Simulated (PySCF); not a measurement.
**C₆H₅F: electronic excitations at several levels of theory**

Aim: compute the electronic excitations of C₆H₅F (`Fc1ccccc1`) at several levels, and see how far they spread and what each costs.

Computed with PySCF 2.14.0, with density-fitted response routines of our own, on a single molecule in the gas phase. Atoms count from 0, in the outputs and in this text.

**Experimental background.**

NIST CCCBDB Release 22 (SRD 101), experimental dipoles reports, for the gas: dipole moment 1.6 D.

NIST CCCBDB Release 22 (SRD 101), experimental polarizabilities reports, for the gas: polarisability 10.2 Å³.

Loos, Jacquemin, substituted benzenes, arXiv:2401.13809 (2024) reports, for the gas: excitation to 1B 2(pi->pi*) 4.69 eV; excitation to 1A 1(pi->pi*) 6.19 eV; excitation to 1B 1(Ryd) 6.32 eV.

The results are compared with them further down.

## 1. Starting geometry

12 atoms, charge 0, multiplicity 1; geometry from: GFN2-xTB.

Bonds of the start (Å): F0–C1 1.35, C1–C2 1.38, C2–C3 1.38, C3–C4 1.39, C4–C5 1.39, C5–C6 1.38, C6–C1 1.38, C2–H7 1.08, C3–H8 1.08, C4–H9 1.08, C5–H10 1.08, C6–H11 1.08.

## 2. Relaxing the molecule at PBE0-D3(BJ)/def2-SVP

Job settings and geometry (Å):

```
{"job": {"xc": "PBE0", "basis": "def2-SVP", "d3": "d3bj", "grid": 1, "kind": "geom"}, "charge": 0, "multiplicity": 1}
F     -2.255213    -1.465224     0.011692
C     -1.122564    -0.729488     0.004484
C      0.097591    -1.379539    -0.019046
C      1.252996    -0.617615    -0.026258
C      1.178173     0.765381    -0.009484
C     -0.054904     1.395957     0.014139
C     -1.220560     0.649697     0.020793
H      0.130888    -2.457517    -0.030474
H      2.214578    -1.107869    -0.044809
H      2.083462     1.353298    -0.013799
H     -0.111310     2.473986     0.027126
H     -2.191939     1.118246     0.039608
```

The log of the run:

```text
step   0  E = -330.88156146  max force = 0.016741
step   1  E = -330.88280322  max force = 0.002644
step   2  E = -330.88281840  max force = 0.000978
step   3  E = -330.88281249  max force = 0.001256
step   4  E = -330.88281901  max force = 0.000358
optimisation converged
```

Run time: 28 s. Hardware: 1 thread, shared host.

Relaxation path:

```csv
step,energy from step 0 (eV),largest force component (eV/Å)
0,0.0000,0.8609
1,-0.0338,0.1360
2,-0.0342,0.0503
3,-0.0340,0.0646
4,-0.0342,0.0184
```

Distances of close pairs at the start and the end, largest changes first:

```csv
bond,before (Å),after (Å),change (Å)
F0–C1,1.351,1.333,-0.018
C3–H8,1.080,1.092,+0.013
C2–H7,1.079,1.091,+0.013
C5–H10,1.080,1.092,+0.013
C6–H11,1.079,1.091,+0.013
C4–H9,1.079,1.092,+0.012
C2–C3,1.384,1.394,+0.010
C5–C6,1.384,1.394,+0.010
```

The final coordinates are the input of the step that follows.

```csv
at the end point,value
point group (found at 0.08 Å tolerance),C2v
"rotational constants (GHz, main isotopes)","5.684, 2.571, 1.770"
dipole moment (D),1.35
```

## 3. TDDFT and polarisability: PBE0/def2-SVP

Job settings and geometry (Å):

```
{"job": {"kind": "uv", "xc": "PBE0", "basis": "def2-SVP"}, "charge": 0, "multiplicity": 1}
F     -2.234550    -1.277680    -0.121155
C     -1.116981    -0.551263    -0.129387
C      0.112509    -1.200049    -0.154039
C      1.276702    -0.433393    -0.162313
C      1.207122     0.959731    -0.146137
C     -0.037926     1.588301    -0.121677
C     -1.211289     0.835687    -0.113094
H      0.140264    -2.291031    -0.166312
H      2.247931    -0.933117    -0.181476
H      2.122451     1.555064    -0.152549
H     -0.100271     2.678868    -0.108950
H     -2.196855     1.304179    -0.094074
```

With the program's defaults for keys left out, this is: TDDFT PBE0/def2-SVP, vertical, gas phase, core orbitals frozen in the response.

The log of the run:

```text
coarse grid: 10704 points
cycle   1  E = -330.7775848645  dE =  1.096e+00  |g| = 4.806e-01  |ddm| = 4.282e+00
cycle   2  E = -330.7530517890  dE =  2.453e-02  |g| = 6.082e-01  |ddm| = 1.068e+00
cycle   3  E = -330.8234004700  dE = -7.035e-02  |g| = 8.418e-02  |ddm| = 5.779e-01
cycle   4  E = -330.8251069833  dE = -1.707e-03  |g| = 3.374e-02  |ddm| = 1.300e-01
cycle   5  E = -330.8254046762  dE = -2.977e-04  |g| = 9.868e-03  |ddm| = 4.441e-02
cycle   6  E = -330.8254280697  dE = -2.339e-05  |g| = 2.213e-03  |ddm| = 1.316e-02
cycle   7  E = -330.8254292254  dE = -1.156e-06  |g| = 4.983e-04  |ddm| = 2.774e-03
final grid: 105712 points
cycle   8  E = -330.8733518567  dE = -2.190e-05  |g| = 7.124e-03  |ddm| = 2.709e-02
cycle   9  E = -330.8733454030  dE =  6.454e-06  |g| = 9.393e-03  |ddm| = 1.694e-02
cycle  10  E = -330.8733642897  dE = -1.889e-05  |g| = 1.003e-03  |ddm| = 1.006e-02
cycle  11  E = -330.8733644921  dE = -2.024e-07  |g| = 1.432e-04  |ddm| = 1.277e-03
cycle  12  E = -330.8733644954  dE = -3.334e-09  |g| = 7.005e-05  |ddm| = 2.467e-04
cycle  13  E = -330.8733644967  dE = -1.285e-09  |g| = 2.213e-05  |ddm| = 9.582e-05
cycle  14  E = -330.8733644969  dE = -1.372e-10  |g| = 1.780e-06  |ddm| = 2.553e-05
converged SCF energy = -330.8733644969

Static polarisability (au): isotropic 57.967, principal 28.422 72.241 73.238

Singlet excitations
state   eV       nm        f      main configurations
  1   5.4997    225.4   0.01704   H->L 0.69, H-1->L+1 0.31
  2   6.3257    196.0   0.00110   H->L+1 0.53, H-1->L 0.46
  3   7.3384    169.0   0.59987   H-1->L 0.52, H->L+1 0.45
  4   7.3728    168.2   0.54303   H-1->L+1 0.66, H->L 0.30
  5   7.6409    162.3   0.00121   H->L+2 0.99
  6   7.7298    160.4   0.00325   H-2->L 0.99
  7   7.9810    155.3   0.00000   H-2->L+1 0.98
  8   8.0441    154.1   0.00000   H-1->L+2 0.99
  9   8.4041    147.5   0.00000   H-4->L 0.98
 10   8.7761    141.3   0.00254   H-4->L+1 0.97

Triplet excitations (Tamm-Dancoff, eV): 4.1286 4.6002 4.8227 5.4712
```

It took 16 s on 1 thread, shared host.

The orbitals next to the gap, with their largest atomic shares:

```csv
orbital,eV,atoms
HOMO−3,-10.40,"C4 19 %, C3 18 %, C5 18 %"
HOMO−2,-9.80,"F0 14 %, C1 13 %, C6 10 %"
HOMO−1,-7.59,"C6 25 %, C2 25 %, C3 24 %"
HOMO,-7.15,"C4 30 %, C1 24 %, C2 11 %"
LUMO,-0.41,"C3 24 %, C5 24 %, C6 23 %"
LUMO+1,-0.05,"C4 30 %, C1 29 %, C5 10 %"
LUMO+2,1.79,"H10 16 %, H8 16 %, H9 15 %"
```

With each of the 10 states as a Gaussian band of 0.4 eV half-width at 1/e, the curve within the window shown has maxima at 226 nm (ε 690), 169 nm (ε 46,000) L/(mol cm). Beyond the last state computed it falls off for lack of states. The curve at chosen wavelengths:

(nm, ε (L/mol/cm)): (137, 59), (142, 103), (146, 81), (151, 430), (156, 4565), (160, 16108), (165, 38113), (169, 46274), (174, 34848), (179, 15983), (183, 6340), (188, 1472), (193, 288), (197, 105), (202, 91), (207, 167), (211, 284), (216, 471), (221, 632), (225, 689), (230, 649), (234, 548), (239, 388), (244, 241), (248, 152), (253, 77)

Further results of this job:

```csv
property,computed,measured
dipole moment (D),1.35,1.60
polarisability (Å³),8.59,10.20
HOMO–LUMO gap (eV),6.74,–
−ε(HOMO) (eV),7.15,–
```

Measured: gas; NIST CCCBDB Release 22 (SRD 101), experimental dipoles; gas; NIST CCCBDB Release 22 (SRD 101), experimental polarizabilities.

Measured excitation energies, for comparison:

```csv
state,eV,kind
1B_2(pi->pi*),4.69,0-0 transition
1B_2(pi->pi*),4.84,absorption maximum
1A_1(pi->pi*),6.19,absorption maximum
1A_1(pi->pi*),6.21,absorption maximum
1B_1(Ryd),6.32,0-0 transition
1B_1(Ryd),6.89,0-0 transition
1A_1(pi->pi*),6.99,absorption maximum
1A_1(pi->pi*),7.00,absorption maximum
```

Sources: gas; Loos, Jacquemin, substituted benzenes, arXiv:2401.13809 (2024).

## 4. Ultraviolet spectrum: PBE0/def2-TZVP

Settings changed since step 3:

```diff
@@ -1,2 +1,2 @@
-{"job": {"kind": "uv", "xc": "PBE0", "basis": "def2-SVP"}, "charge": 0, "multiplicity": 1}
+{"job": {"kind": "uv", "xc": "PBE0", "basis": "def2-TZVP"}, "charge": 0, "multiplicity": 1}
 F     -2.234550    -1.277680    -0.121155
```

Level: TDDFT PBE0/def2-TZVP, vertical, gas phase, core orbitals frozen in the response.

The log of the run:

```text
coarse grid: 10704 points
cycle   1  E = -331.1986230076  dE =  1.154e+00  |g| = 5.045e-01  |ddm| = 5.039e+00
cycle   2  E = -331.1719878830  dE =  2.664e-02  |g| = 6.435e-01  |ddm| = 1.548e+00
cycle   3  E = -331.2472283513  dE = -7.524e-02  |g| = 8.886e-02  |ddm| = 8.921e-01
cycle   4  E = -331.2487951654  dE = -1.567e-03  |g| = 4.609e-02  |ddm| = 1.262e-01
cycle   5  E = -331.2493578813  dE = -5.627e-04  |g| = 9.124e-03  |ddm| = 4.594e-02
cycle   6  E = -331.2493740038  dE = -1.612e-05  |g| = 3.459e-03  |ddm| = 1.036e-02
cycle   7  E = -331.2493767035  dE = -2.700e-06  |g| = 4.658e-04  |ddm| = 4.578e-03
final grid: 105712 points
cycle   8  E = -331.2381713872  dE = -6.293e-05  |g| = 6.870e-03  |ddm| = 7.592e-02
cycle   9  E = -331.2381661399  dE =  5.247e-06  |g| = 8.591e-03  |ddm| = 1.112e-02
cycle  10  E = -331.2381824295  dE = -1.629e-05  |g| = 1.278e-03  |ddm| = 9.079e-03
cycle  11  E = -331.2381826680  dE = -2.385e-07  |g| = 3.082e-04  |ddm| = 2.800e-03
cycle  12  E = -331.2381826851  dE = -1.712e-08  |g| = 7.708e-05  |ddm| = 5.420e-04
cycle  13  E = -331.2381826860  dE = -9.543e-10  |g| = 5.000e-05  |ddm| = 9.019e-05
cycle  14  E = -331.2381826867  dE = -6.711e-10  |g| = 2.858e-06  |ddm| = 3.617e-05
converged SCF energy = -331.2381826867

Static polarisability (au): isotropic 65.399, principal 38.550 77.794 79.853

Singlet excitations
state   eV       nm        f      main configurations
  1   5.4088    229.2   0.01664   H->L 0.69, H-1->L+1 0.30
  2   6.1679    201.0   0.00063   H->L+1 0.53, H-1->L 0.46
  3   7.1228    174.1   0.58009   H-1->L 0.51, H->L+1 0.45
  4   7.1552    173.3   0.53565   H-1->L+1 0.67, H->L 0.29
  5   7.3337    169.1   0.00221   H->L+2 0.99
  6   7.6360    162.4   0.00448   H-2->L 0.99
  7   7.7194    160.6   0.00000   H-1->L+2 0.99
  8   7.8946    157.0   0.00000   H-2->L+1 0.98
  9   8.2942    149.5   0.00000   H-4->L 0.76, H->L+3 0.23
 10   8.3442    148.6   0.00000   H->L+3 0.76, H-4->L 0.22

Triplet excitations (Tamm-Dancoff, eV): 4.1018 4.5288 4.7536 5.3540
```

Wall time 47 s (1 thread, shared host).

This run: HOMO -7.18 eV, LUMO -0.53 eV; lowest singlet 5.41 eV.

## 5. TDDFT and polarisability: PBE0/aug-cc-pVDZ

Settings changed since step 4:

```diff
@@ -1,2 +1,2 @@
-{"job": {"kind": "uv", "xc": "PBE0", "basis": "def2-TZVP"}, "charge": 0, "multiplicity": 1}
+{"job": {"kind": "uv", "xc": "PBE0", "basis": "aug-cc-pVDZ"}, "charge": 0, "multiplicity": 1}
 F     -2.234550    -1.277680    -0.121155
```

Method: TDDFT PBE0/aug-cc-pVDZ, vertical, gas phase, core orbitals frozen in the response.

The log of the run:

```text
coarse grid: 10704 points
cycle   1  E = -331.1004163151  dE =  1.187e+00  |g| = 4.538e-01  |ddm| = 2.007e+01
cycle   2  E = -331.0766915536  dE =  2.372e-02  |g| = 5.774e-01  |ddm| = 4.113e+00
cycle   3  E = -331.1434540749  dE = -6.676e-02  |g| = 8.241e-02  |ddm| = 1.742e+00
cycle   4  E = -331.1450447464  dE = -1.591e-03  |g| = 3.618e-02  |ddm| = 3.785e-01
cycle   5  E = -331.1454001201  dE = -3.554e-04  |g| = 7.707e-03  |ddm| = 1.252e-01
cycle   6  E = -331.1454118977  dE = -1.178e-05  |g| = 3.107e-03  |ddm| = 3.880e-02
cycle   7  E = -331.1454142024  dE = -2.305e-06  |g| = 4.112e-04  |ddm| = 7.869e-03
final grid: 105712 points
cycle   8  E = -331.1536134207  dE = -3.386e-05  |g| = 7.644e-03  |ddm| = 4.341e-01
cycle   9  E = -331.1536039089  dE =  9.512e-06  |g| = 1.050e-02  |ddm| = 7.740e-02
cycle  10  E = -331.1536279204  dE = -2.401e-05  |g| = 1.136e-03  |ddm| = 3.197e-02
cycle  11  E = -331.1536281646  dE = -2.442e-07  |g| = 2.328e-04  |ddm| = 5.278e-03
cycle  12  E = -331.1536281751  dE = -1.051e-08  |g| = 6.261e-05  |ddm| = 9.023e-04
cycle  13  E = -331.1536281757  dE = -6.229e-10  |g| = 4.182e-05  |ddm| = 3.030e-04
cycle  14  E = -331.1536281762  dE = -4.953e-10  |g| = 3.039e-06  |ddm| = 1.251e-04
converged SCF energy = -331.1536281762

Static polarisability (au): isotropic 69.145, principal 43.693 80.759 82.983

Singlet excitations
state   eV       nm        f      main configurations
  1   5.3810    230.4   0.01472   H->L 0.69, H-1->L+1 0.30
  2   6.1255    202.4   0.00059   H->L+1 0.55, H-1->L 0.45
  3   6.2090    199.7   0.00291   H->L+2 0.99
  4   6.6006    187.8   0.00000   H-1->L+2 0.98
  5   6.7386    184.0   0.00000   H->L+3 0.98
  6   6.7991    182.4   0.01743   H->L+4 0.96
  7   7.0157    176.7   0.54164   H-1->L+1 0.65, H->L 0.27
  8   7.0283    176.4   0.57463   H-1->L 0.52, H->L+1 0.42
  9   7.0876    174.9   0.02453   H-1->L+3 0.97
 10   7.2469    171.1   0.00003   H->L+5 0.89

Triplet excitations (Tamm-Dancoff, eV): 4.1003 4.5289 4.7436 5.3302
```

It took 33 s on 1 thread, shared host.

This run: HOMO -7.20 eV, LUMO -0.58 eV; lowest singlet 5.38 eV.

## 6. Excited states and response: PBE0/6-31+G*

Settings changed since step 5:

```diff
@@ -1,2 +1,2 @@
-{"job": {"kind": "uv", "xc": "PBE0", "basis": "aug-cc-pVDZ"}, "charge": 0, "multiplicity": 1}
+{"job": {"kind": "uv", "xc": "PBE0", "basis": "6-31+G*"}, "charge": 0, "multiplicity": 1}
 F     -2.234550    -1.277680    -0.121155
```

Level: TDDFT PBE0/6-31+G*, vertical, gas phase, core orbitals frozen in the response.

The log of the run:

```text
coarse grid: 10704 points
cycle   1  E = -331.1244286403  dE =  1.177e+00  |g| = 4.487e-01  |ddm| = 9.214e+00
cycle   2  E = -331.1037258063  dE =  2.070e-02  |g| = 5.612e-01  |ddm| = 1.737e+00
cycle   3  E = -331.1676690946  dE = -6.394e-02  |g| = 8.313e-02  |ddm| = 7.488e-01
cycle   4  E = -331.1693464934  dE = -1.677e-03  |g| = 3.331e-02  |ddm| = 2.926e-01
cycle   5  E = -331.1696422028  dE = -2.957e-04  |g| = 8.495e-03  |ddm| = 7.244e-02
cycle   6  E = -331.1696582148  dE = -1.601e-05  |g| = 2.394e-03  |ddm| = 1.550e-02
cycle   7  E = -331.1696595692  dE = -1.354e-06  |g| = 5.174e-04  |ddm| = 4.847e-03
final grid: 105712 points
cycle   8  E = -331.1223590124  dE = -2.376e-05  |g| = 8.072e-03  |ddm| = 1.133e-01
cycle   9  E = -331.1223486951  dE =  1.032e-05  |g| = 1.119e-02  |ddm| = 2.727e-02
cycle  10  E = -331.1223746889  dE = -2.599e-05  |g| = 1.170e-03  |ddm| = 1.616e-02
cycle  11  E = -331.1223749707  dE = -2.818e-07  |g| = 1.803e-04  |ddm| = 2.969e-03
cycle  12  E = -331.1223749766  dE = -5.866e-09  |g| = 7.005e-05  |ddm| = 7.526e-04
cycle  13  E = -331.1223749777  dE = -1.102e-09  |g| = 3.273e-05  |ddm| = 1.862e-04
cycle  14  E = -331.1223749780  dE = -2.999e-10  |g| = 2.587e-06  |ddm| = 5.250e-05
converged SCF energy = -331.1223749780

Static polarisability (au): isotropic 65.069, principal 39.193 76.864 79.149

Singlet excitations
state   eV       nm        f      main configurations
  1   5.4431    227.8   0.01536   H->L 0.69, H-1->L+1 0.31
  2   6.1981    200.0   0.00073   H->L+1 0.53, H-1->L 0.46
  3   6.5397    189.6   0.00321   H->L+2 0.99
  4   6.9158    179.3   0.00000   H-1->L+2 0.98
  5   7.0940    174.8   0.55203   H-1->L+1 0.64, H->L 0.28
  6   7.0998    174.6   0.00000   H->L+3 0.99
  7   7.1191    174.2   0.61038   H-1->L 0.50, H->L+1 0.43
  8   7.1386    173.7   0.01996   H->L+4 0.92
  9   7.4065    167.4   0.02547   H-1->L+3 0.74, H->L+5 0.23
 10   7.4680    166.0   0.00215   H->L+5 0.67, H-1->L+3 0.24

Triplet excitations (Tamm-Dancoff, eV): 4.1143 4.5850 4.7830 5.3976
```

Run time: 17 s. Hardware: 1 thread, shared host.

Key values: HOMO -7.19 eV, LUMO -0.51 eV; lowest singlet 5.44 eV.

## 7. Run by run: electronic excitations

Excitations and ground-state properties, with basis size and wall time:

```csv
run,lowest singlet (eV),brightest (eV),f,gap (eV),α (Å³),μ (D),functions,time
PBE0/def2-SVP,5.50,7.34,0.600,6.74,8.59,1.35,123,16 s
PBE0/def2-TZVP,5.41,7.12,0.580,6.65,9.69,1.39,247,47 s
PBE0/aug-cc-pVDZ,5.38,7.03,0.575,6.62,10.25,1.42,206,33 s
PBE0/6-31+G*,5.44,7.12,0.610,6.68,9.64,1.54,136,17 s
```

Measured dipole: 1.60 D (gas; NIST CCCBDB Release 22 (SRD 101), experimental dipoles).

Measured polarisability: 10.20 Å³ (gas; NIST CCCBDB Release 22 (SRD 101), experimental polarizabilities).

## 8. Results

```
                                quantity                        value
                             point group                          C2v
    rotational constants (main isotopes)         5.68, 2.57, 1.77 GHz
          lowest singlet (PBE0/def2-SVP)  5.50 eV (225 nm), f = 0.017
brightest single state of those computed  state 3, 7.34 eV, f = 0.600
                          lowest triplet                      4.13 eV
             range of the lowest singlet              5.38 to 5.50 eV
```

What this shows: Single values in the summary come from the first run of each kind that ended normally (PBE0/def2-SVP), which need not be the best level. The optimisation took 4 steps and gained 0.034 eV; among the close pairs (by a distance rule), F0–C1 changed most, from 1.351 to 1.333 Å. No frequency check was run at this level, so the end point may be a saddle. The lowest computed singlet (5.50 eV) lies 0.81 eV from the lowest measured one (4.69 eV): they may be different states (doubly excited ones can't be computed here), or differ by the method's error or as vertical against adiabatic energies. The first singlet state (HOMO→LUMO 0.69, HOMO−1→LUMO+1 0.31) lies at 5.50 eV and is weak; of the 10 states computed, the strongest absorption comes from state 3 at 7.34 eV. The lowest triplet lies 1.37 eV below the lowest singlet (triplets in Tamm-Dancoff, singlets in full TDDFT). States above −ε(HOMO) lie where TDDFT describes them poorly and they hang on the basis; the brightest is among them. The basis of PBE0/def2-SVP has no diffuse functions, so Rydberg states are missing and the high states are unreliable. The dipole moment, 1.35 D, compares with 1.60 D measured (one conformer here). The polarisability is 16 % below the measured 10.20 Å³. For the measured dipole, PBE0/6-31+G* misses least (0.06 D, 17 s) and PBE0/def2-SVP most (0.25 D, 16 s). One molecule ranks no method: errors cancel, and vibration and temperature are missing from all runs.
